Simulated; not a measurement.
### Question
ZnF2 (rutile, space group No. 136) is relaxed with plane-wave PAW PBE. What lattice parameters of the conventional cell result?

### Answer
a = 4.801 Å, c = 3.175 Å.

### Question
Give the free coordinates with the occupied sites.

### Answer
In one choice of origin and axes:

```
atom  site  symmetry       x       y       z
----  ----  --------  ------  ------  ------
Zn      2a      m.mm  0.0000  0.0000  0.0000
F       4f      m.2m  0.3044  0.3044  0.0000
```

### Question
Is it a metal or does it have a gap at this level?

### Answer
A gap of 3.52 eV.

Measured, for comparison: gap (eV) 7.50 [temperature not stated; as given in Dominik Kurzydłowski, Anna Oleksiak, Sharad Babu Pillai et al., Inorganic Chemistry (2020), arXiv:1912.01850] against 3.52; a (Å) 4.704 [room temperature; as given in Dominik Kurzydłowski, Anna Oleksiak, Sharad Babu Pillai et al., Inorganic Chemistry (2020), arXiv:1912.01850] against 4.801; c (Å) 3.134 [room temperature; as given in Dominik Kurzydłowski, Anna Oleksiak, Sharad Babu Pillai et al., Inorganic Chemistry (2020), arXiv:1912.01850] against 3.175. The calculation is for a static lattice.

Space group P4_2/mnm (rutile). Symmetry was held in the PBE relaxation.

Potentials: the later of the program's two PAW sets.
